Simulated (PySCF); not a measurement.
# C₄H₃N: a look at the electrons, part 3 of 3

For C₄H₃N, the scripts below localise its valence orbitals, probe its ring current by NICS and see where an electron leaves and enters.

PySCF 2.14.0; Gaussian basis, gas phase. Earlier steps stand in the parts before.

### Step 6. Removing and adding an electron (r2SCAN/6-31+g*)

input.py

```python
import numpy as np
from pyscf import gto, scf, dft
from pyscf.scf import atom_ks, atom_hf
from scipy.linalg import block_diag

def solve(mol, dm0=None, hcore=None):
    mf = (dft.UKS if mol.spin else dft.RKS)(mol, xc='r2scan')
    mf.grids.level = 3
    mf = mf.density_fit(auxbasis='def2-universal-jkfit')
    mf.conv_tol, mf.max_cycle = 1e-8, 80
    if hcore is not None:
        mf.get_hcore = lambda *args: hcore
    mf.kernel(dm0)
    if not mf.converged:
        mf = mf.newton().run(mf.mo_coeff, mf.mo_occ, max_cycle=30)
    assert mf.converged, 'SCF not converged'
    return mf

mol = gto.M(atom='''
N     -2.15240    -0.00006     0.30472
C     -1.07937     0.00017    -0.09646
C      0.25386    -0.00010    -0.59446
C      1.35221     0.64687     0.22178
C      1.35221    -0.64683     0.22188
H      0.31161    -0.00029    -1.68130
H      1.74085     1.58923     0.51580
H      1.74084    -1.58916     0.51603
''', basis='6-31+g*', charge=0, spin=0, verbose=4)
mf = solve(mol)
out = dict(e0=mf.e_tot, dm0=mf.make_rdm1(), c=mf.mo_coeff, occ=mf.mo_occ, eps=mf.mo_energy)
for name, dq, spin in [('cation', 1, 1), ('anion', -1, 1)]:
    ion = mol.copy().set(charge=mol.charge + dq, spin=spin).build()
    mi = solve(ion)
    if spin and dq > 0 and mol.nao < 130:
        c, _, stable, _ = mi.stability(return_status=True)
        if not stable:
            mi = solve(ion, mi.make_rdm1(c, mi.mo_occ))
    print(name, 'vertical energy change / eV', (mi.e_tot - mf.e_tot) * 27.211386)
    out.update({'e_' + name: mi.e_tot, 'dm_' + name: mi.make_rdm1(), 's2_' + name: mi.spin_square()[0], 'eps_' + name: mi.mo_energy, 'occ_' + name: mi.mo_occ})
# spherically averaged free atoms, for the promolecule
atm = atom_ks.get_atm_nrks(mol, xc='r2scan')
pro = block_diag(*[(atm[a[0]][2] * atm[a[0]][3]) @ atm[a[0]][2].T for a in mol._atom])
np.savez('result.npz', pro=pro, **out)
```

Command:

```console
> OMP_NUM_THREADS=1 python input.py
```

What it wrote:

```text
[ENV] PYSCF_TMPDIR <dir>
[ENV] PYSCF_MAX_MEMORY 1375
[INPUT] verbose = 4
[INPUT] num. atoms = 8
[INPUT] num. electrons = 34
[INPUT] charge = 0
[INPUT] spin (= nelec alpha-beta = 2S) = 0
[INPUT] symmetry False subgroup None
[INPUT] Mole.unit = angstrom
[INPUT] Symbol           X                Y                Z      unit          X                Y                Z       unit  Magmom
[INPUT]  1 N     -2.152400000000  -0.000060000000   0.304720000000 AA   -4.067446510514  -0.000113383567   0.575837344677 Bohr   0.0
[INPUT]  2 C     -1.079370000000   0.000170000000  -0.096460000000 AA   -2.039713687072   0.000321253441  -0.182282981976 Bohr   0.0
[INPUT]  3 C      0.253860000000  -0.000100000000  -0.594460000000 AA    0.479725873982  -0.000188972612  -1.123366592009 Bohr   0.0
[INPUT]  4 C      1.352210000000   0.646870000000   0.221780000000 AA    2.555306562898   1.222407138197   0.419103459906 Bohr   0.0
[INPUT]  5 C      1.352210000000  -0.646830000000   0.221880000000 AA    2.555306562898  -1.222331549152   0.419292432518 Bohr   0.0
[INPUT]  6 H      0.311610000000  -0.000290000000  -1.681300000000 AA    0.588857557676  -0.000548020576  -3.177196533231 Bohr   0.0
[INPUT]  7 H      1.740850000000   1.589230000000   0.515800000000 AA    3.289729723949   3.003209448943   0.974720735051 Bohr   0.0
[INPUT]  8 H      1.740840000000  -1.589160000000   0.516030000000 AA    3.289710826688  -3.003077168114   0.975155372059 Bohr   0.0

nuclear repulsion = 132.785236430541
number of shells = 46
number of NR pGTOs = 167
number of NR cGTOs = 96
basis = 6-31+g*
ecp = {}

******** <class 'pyscf.df.df_jk.DFRKS'> ********
method = DFRKS
initial guess = minao
damping factor = 0
level_shift factor = 0
DIIS = <class 'pyscf.scf.diis.CDIIS'>
diis_start_cycle = 1
diis_space = 8
diis_damp = 0
SCF conv_tol = 1e-08
SCF conv_tol_grad = None
SCF max_cycles = 80
direct_scf = False
XC library pyscf.dft.libxc version 7.0.0
    S. Lehtola, C. Steigemann, M. J.T. Oliveira, and M. A.L. Marques.,  SoftwareX 7, 1–5 (2018)
XC functionals = r2scan
    J. W. Furness, A. D. Kaplan, J. Ning, J. P. Perdew, and J. Sun.,  J. Phys. Chem. Lett. 11, 8208-8215 (2020)
    J. W. Furness, A. D. Kaplan, J. Ning, J. P. Perdew, and J. Sun.,  J. Phys. Chem. Lett. 11, 9248-9248 (2020)
    J. W. Furness, A. D. Kaplan, J. Ning, J. P. Perdew, and J. Sun.,  J. Phys. Chem. Lett. 11, 8208-8215 (2020)
    J. W. Furness, A. D. Kaplan, J. Ning, J. P. Perdew, and J. Sun.,  J. Phys. Chem. Lett. 11, 9248-9248 (2020)
radial grids:
    Treutler-Ahlrichs [JCP 102, 346 (1995); DOI:10.1063/1.469408] (M4) radial grids

becke partition: Becke, JCP 88, 2547 (1988); DOI:10.1063/1.454033
pruning grids: <function nwchem_prune at 0xe4ef36e8f600>
grids dens level: 3
symmetrized grids: False
atomic radii adjust function: <function treutler_atomic_radii_adjust at 0xe4ef36ec4540>
small_rho_cutoff = 0
Set gradient conv threshold to 0.0001
Initial guess from minao.
tot grids = 99800
init E= -209.444927886278
[... the frontier-level lines of each cycle are left out ...]
cycle= 1 E= -208.690800402629  delta_E= 0.754  |g|= 0.415  |ddm|= 3.45
cycle= 2 E= -208.522897733379  delta_E= 0.168  |g|= 0.932  |ddm|= 1.68
cycle= 3 E= -208.725461631242  delta_E= -0.203  |g|= 0.207  |ddm|= 1.09
cycle= 4 E= -208.736229602642  delta_E= -0.0108  |g|= 0.0224  |ddm|= 0.33
cycle= 5 E= -208.736336257451  delta_E= -0.000107  |g|= 0.00914  |ddm|= 0.0561
cycle= 6 E= -208.736356237564  delta_E= -2e-05  |g|= 0.00155  |ddm|= 0.0133
cycle= 7 E= -208.736356852243  delta_E= -6.15e-07  |g|= 0.000311  |ddm|= 0.00429
cycle= 8 E= -208.736356873535  delta_E= -2.13e-08  |g|= 0.000134  |ddm|= 0.00148
cycle= 9 E= -208.736356878138  delta_E= -4.6e-09  |g|= 4.03e-05  |ddm|= 0.00044
Extra cycle  E= -208.736356877275  delta_E= 8.63e-10  |g|= 6.99e-05  |ddm|= 0.000228
converged SCF energy = -208.736356877275

******** <class 'pyscf.df.df_jk.DFUKS'> ********
method = DFUKS
initial guess = minao
damping factor = 0
level_shift factor = 0
DIIS = <class 'pyscf.scf.diis.CDIIS'>
diis_start_cycle = 1
diis_space = 8
diis_damp = 0
SCF conv_tol = 1e-08
SCF conv_tol_grad = None
SCF max_cycles = 80
direct_scf = False
number electrons alpha = 17  beta = 16
XC library pyscf.dft.libxc version 7.0.0
    S. Lehtola, C. Steigemann, M. J.T. Oliveira, and M. A.L. Marques.,  SoftwareX 7, 1–5 (2018)
XC functionals = r2scan
    J. W. Furness, A. D. Kaplan, J. Ning, J. P. Perdew, and J. Sun.,  J. Phys. Chem. Lett. 11, 8208-8215 (2020)
    J. W. Furness, A. D. Kaplan, J. Ning, J. P. Perdew, and J. Sun.,  J. Phys. Chem. Lett. 11, 9248-9248 (2020)
    J. W. Furness, A. D. Kaplan, J. Ning, J. P. Perdew, and J. Sun.,  J. Phys. Chem. Lett. 11, 8208-8215 (2020)
    J. W. Furness, A. D. Kaplan, J. Ning, J. P. Perdew, and J. Sun.,  J. Phys. Chem. Lett. 11, 9248-9248 (2020)
radial grids:
    Treutler-Ahlrichs [JCP 102, 346 (1995); DOI:10.1063/1.469408] (M4) radial grids

becke partition: Becke, JCP 88, 2547 (1988); DOI:10.1063/1.454033
pruning grids: <function nwchem_prune at 0xe4ef36e8f600>
grids dens level: 3
symmetrized grids: False
atomic radii adjust function: <function treutler_atomic_radii_adjust at 0xe4ef36ec4540>
small_rho_cutoff = 0
Set gradient conv threshold to 0.0001
tot grids = 99800
init E= -209.444927886278


cycle= 1 E= -208.266256025613  delta_E= 1.18  |g|= 0.339  |ddm|= 2.41
cycle= 2 E= -205.369050458518  delta_E=  2.9  |g|= 1.77  |ddm|= 2.16
cycle= 3 E= -208.327621420745  delta_E= -2.96  |g|= 0.14  |ddm|= 1.99
cycle= 4 E= -208.249859154511  delta_E= 0.0778  |g|= 0.355  |ddm|= 0.926
cycle= 5 E= -208.339771134626  delta_E= -0.0899  |g|= 0.0711  |ddm|= 0.909
cycle= 6 E= -208.342644450477  delta_E= -0.00287  |g|= 0.0342  |ddm|= 0.108
cycle= 7 E= -208.343517780046  delta_E= -0.000873  |g|= 0.0157  |ddm|= 0.0955
cycle= 8 E= -208.343603643828  delta_E= -8.59e-05  |g|= 0.0271  |ddm|= 0.134
...
cycle= 16 E= -208.704786417764  delta_E= -2.13e-07  |g|= 0.000226  |ddm|=  1.6
cycle= 17 E= -208.704786591913  delta_E= -1.74e-07  |g|= 0.000176  |ddm|= 0.387
cycle= 18 E= -208.704786562943  delta_E= 2.9e-08  |g|= 0.00016  |ddm|= 0.0648
cycle= 19 E= -208.704786551263  delta_E= 1.17e-08  |g|= 0.000115  |ddm|= 0.345
cycle= 20 E= -208.704786034944  delta_E= 5.16e-07  |g|= 0.000117  |ddm|= 1.03
cycle= 21 E= -208.704785766764  delta_E= 2.68e-07  |g|= 0.000102  |ddm|= 1.17
cycle= 22 E= -208.704785661523  delta_E= 1.05e-07  |g|= 4e-05  |ddm|= 0.719
cycle= 23 E= -208.704785653801  delta_E= 7.72e-09  |g|= 1.8e-05  |ddm|= 0.24
Extra cycle  E= -208.704785654009  delta_E= -2.08e-10  |g|= 4.78e-05  |ddm|= 0.0639
converged SCF energy = -208.704785654009  <S^2> = 0.75252573  2S+1 = 2.0025241
anion vertical energy change / eV 0.8590967427859874
Spherically averaged atomic KS for {'C', 'H', 'N'}

******** <class 'pyscf.scf.atom_ks.AtomSphAverageRKS'> ********
method = AtomSphAverageRKS
initial guess = vsap
damping factor = 0
level_shift factor = 0
diis_start_cycle = 1
diis_space = 12
SCF conv_tol = 1e-09
SCF conv_tol_grad = None
SCF max_cycles = 50
direct_scf = True
direct_scf_tol = 1e-13
XC library pyscf.dft.libxc version 7.0.0
    S. Lehtola, C. Steigemann, M. J.T. Oliveira, and M. A.L. Marques.,  SoftwareX 7, 1–5 (2018)
XC functionals = r2scan
    J. W. Furness, A. D. Kaplan, J. Ning, J. P. Perdew, and J. Sun.,  J. Phys. Chem. Lett. 11, 8208-8215 (2020)
    J. W. Furness, A. D. Kaplan, J. Ning, J. P. Perdew, and J. Sun.,  J. Phys. Chem. Lett. 11, 9248-9248 (2020)
    J. W. Furness, A. D. Kaplan, J. Ning, J. P. Perdew, and J. Sun.,  J. Phys. Chem. Lett. 11, 8208-8215 (2020)
    J. W. Furness, A. D. Kaplan, J. Ning, J. P. Perdew, and J. Sun.,  J. Phys. Chem. Lett. 11, 9248-9248 (2020)
radial grids:
    Treutler-Ahlrichs [JCP 102, 346 (1995); DOI:10.1063/1.469408] (M4) radial grids

becke partition: Becke, JCP 88, 2547 (1988); DOI:10.1063/1.454033
pruning grids: <function nwchem_prune at 0xe4ef36e8f600>
grids dens level: 3
symmetrized grids: False
atomic radii adjust function: <function treutler_atomic_radii_adjust at 0xe4ef36ec4540>
User specified grid scheme (100, 434)
small_rho_cutoff = 0
Set gradient conv threshold to 3.16228e-05
tot grids = 24536
init E= 78.4060569859669
cycle= 1 E= 78.394924847588  delta_E= -0.0111  |g|=    0  |ddm|= 0.383
cycle= 2 E= 78.3899417175603  delta_E= -0.00498  |g|=    0  |ddm|= 0.294
cycle= 3 E= 78.380886143101  delta_E= -0.00906  |g|=    0  |ddm|= 0.146
cycle= 4 E= 78.3808250332835  delta_E= -6.11e-05  |g|=    0  |ddm|= 0.0309
cycle= 5 E= 78.3807264335727  delta_E= -9.86e-05  |g|=    0  |ddm|= 0.0155
cycle= 6 E= 78.3807257318726  delta_E= -7.02e-07  |g|=    0  |ddm|= 0.0033
cycle= 7 E= 78.3807246122823  delta_E= -1.12e-06  |g|=    0  |ddm|= 0.00165
cycle= 8 E= 78.3807246042891  delta_E= -7.99e-09  |g|=    0  |ddm|= 0.000352
cycle= 9 E= 78.3807245915508  delta_E= -1.27e-08  |g|=    0  |ddm|= 0.000176
cycle= 10 E= 78.3807245914599  delta_E= -9.1e-11  |g|=    0  |ddm|= 3.76e-05
Extra cycle  E= 78.3807245914036  delta_E= -5.63e-11  |g|=    0  |ddm|= 2.96e-05
Atomic HF for atom  N  converged. SCF energy = 78.3807245914036

******** <class 'pyscf.scf.atom_ks.AtomSphAverageRKS'> ********
method = AtomSphAverageRKS
initial guess = vsap
damping factor = 0
level_shift factor = 0
diis_start_cycle = 1
diis_space = 12
SCF conv_tol = 1e-09
SCF conv_tol_grad = None
SCF max_cycles = 50
direct_scf = True
direct_scf_tol = 1e-13
XC library pyscf.dft.libxc version 7.0.0
    S. Lehtola, C. Steigemann, M. J.T. Oliveira, and M. A.L. Marques.,  SoftwareX 7, 1–5 (2018)
XC functionals = r2scan
    J. W. Furness, A. D. Kaplan, J. Ning, J. P. Perdew, and J. Sun.,  J. Phys. Chem. Lett. 11, 8208-8215 (2020)
    J. W. Furness, A. D. Kaplan, J. Ning, J. P. Perdew, and J. Sun.,  J. Phys. Chem. Lett. 11, 9248-9248 (2020)
    J. W. Furness, A. D. Kaplan, J. Ning, J. P. Perdew, and J. Sun.,  J. Phys. Chem. Lett. 11, 8208-8215 (2020)
    J. W. Furness, A. D. Kaplan, J. Ning, J. P. Perdew, and J. Sun.,  J. Phys. Chem. Lett. 11, 9248-9248 (2020)
radial grids:
    Treutler-Ahlrichs [JCP 102, 346 (1995); DOI:10.1063/1.469408] (M4) radial grids

becke partition: Becke, JCP 88, 2547 (1988); DOI:10.1063/1.454033
pruning grids: <function nwchem_prune at 0xe4ef36e8f600>
grids dens level: 3
symmetrized grids: False
atomic radii adjust function: <function treutler_atomic_radii_adjust at 0xe4ef36ec4540>
User specified grid scheme (100, 434)
small_rho_cutoff = 0
Set gradient conv threshold to 3.16228e-05
tot grids = 24752
init E= 95.1351109354051
cycle= 1 E= 95.0740463037801  delta_E= -0.0611  |g|=    0  |ddm|= 0.687
cycle= 2 E= 95.0543297685382  delta_E= -0.0197  |g|=    0  |ddm|= 0.464
cycle= 3 E= 95.0436902524488  delta_E= -0.0106  |g|=    0  |ddm|= 0.227
cycle= 4 E= 95.0428385509354  delta_E= -0.000852  |g|=    0  |ddm|= 0.0942
cycle= 5 E= 95.0423972929123  delta_E= -0.000441  |g|=    0  |ddm|= 0.0469
cycle= 6 E= 95.0423632281772  delta_E= -3.41e-05  |g|=    0  |ddm|= 0.0188
cycle= 7 E= 95.0423456569742  delta_E= -1.76e-05  |g|=    0  |ddm|= 0.00938
cycle= 8 E= 95.0423443206112  delta_E= -1.34e-06  |g|=    0  |ddm|= 0.00372
cycle= 9 E= 95.0423436317958  delta_E= -6.89e-07  |g|=    0  |ddm|= 0.00186
cycle= 10 E= 95.0423435795788  delta_E= -5.22e-08  |g|=    0  |ddm|= 0.000734
cycle= 11 E= 95.0423435526678  delta_E= -2.69e-08  |g|=    0  |ddm|= 0.000367
cycle= 12 E= 95.0423435506291  delta_E= -2.04e-09  |g|=    0  |ddm|= 0.000145
cycle= 13 E= 95.0423435494842  delta_E= -1.14e-09  |g|=    0  |ddm|= 4.58e-05
cycle= 14 E= 95.0423435494565  delta_E= -2.77e-11  |g|=    0  |ddm|= 5.9e-06
Extra cycle  E= 95.0423435494542  delta_E= -2.22e-12  |g|=    0  |ddm|= 4.84e-06
Atomic HF for atom  C  converged. SCF energy = 95.0423435494542

******** <class 'pyscf.scf.atom_ks.AtomSphAverageRKS'> ********
method = AtomSphAverageRKS
initial guess = vsap
damping factor = 0
level_shift factor = 0
diis_start_cycle = 1
diis_space = 12
SCF conv_tol = 1e-09
SCF conv_tol_grad = None
SCF max_cycles = 50
direct_scf = True
direct_scf_tol = 1e-13
XC library pyscf.dft.libxc version 7.0.0
    S. Lehtola, C. Steigemann, M. J.T. Oliveira, and M. A.L. Marques.,  SoftwareX 7, 1–5 (2018)
XC functionals = r2scan
    J. W. Furness, A. D. Kaplan, J. Ning, J. P. Perdew, and J. Sun.,  J. Phys. Chem. Lett. 11, 8208-8215 (2020)
    J. W. Furness, A. D. Kaplan, J. Ning, J. P. Perdew, and J. Sun.,  J. Phys. Chem. Lett. 11, 9248-9248 (2020)
    J. W. Furness, A. D. Kaplan, J. Ning, J. P. Perdew, and J. Sun.,  J. Phys. Chem. Lett. 11, 8208-8215 (2020)
    J. W. Furness, A. D. Kaplan, J. Ning, J. P. Perdew, and J. Sun.,  J. Phys. Chem. Lett. 11, 9248-9248 (2020)
radial grids:
    Treutler-Ahlrichs [JCP 102, 346 (1995); DOI:10.1063/1.469408] (M4) radial grids

becke partition: Becke, JCP 88, 2547 (1988); DOI:10.1063/1.454033
pruning grids: <function nwchem_prune at 0xe4ef36e8f600>
grids dens level: 3
symmetrized grids: False
atomic radii adjust function: <function treutler_atomic_radii_adjust at 0xe4ef36ec4540>
User specified grid scheme (100, 434)
small_rho_cutoff = 0
Set gradient conv threshold to 3.16228e-05
tot grids = 26240
init E= 132.341361487498
cycle= 1 E= 132.335740304275  delta_E= -0.00562  |g|=    0  |ddm|= 0.153
cycle= 2 E= 132.335738944481  delta_E= -1.36e-06  |g|=    0  |ddm|= 0.00234
cycle= 3 E= 132.335738943456  delta_E= -1.03e-09  |g|=    0  |ddm|= 6.42e-05
cycle= 4 E= 132.335738943455  delta_E= -5.97e-13  |g|=    0  |ddm|= 8.77e-07
Extra cycle  E= 132.335738943455  delta_E= -1.71e-13  |g|=    0  |ddm|= 8.53e-07
Atomic HF for atom  H  converged. SCF energy = 132.335738943455
```

Wall time 4.4 min (1 thread of Arm Neoverse V1, shared host); peak memory 0.65 GiB.

The free atoms at the end serve only for the promolecule density; their printed energies are not used.

### Step 7. Summary of results

This closing draws on all 3 parts.

```
                                                  quantity      value
localised occupied orbitals above −45 eV (B3LYP/def2-svpd)         12
           NICS(1)zz, 3-membered ring C3/C4/C5 (HF/6-31g*)  -17.9 ppm
```

What this shows: The 3-membered ring C3/C4/C5 is shielded above its centre; in such a ring the values come largely from σ bonds and don't measure π aromaticity. All values hold at the given geometry, in the gas phase.
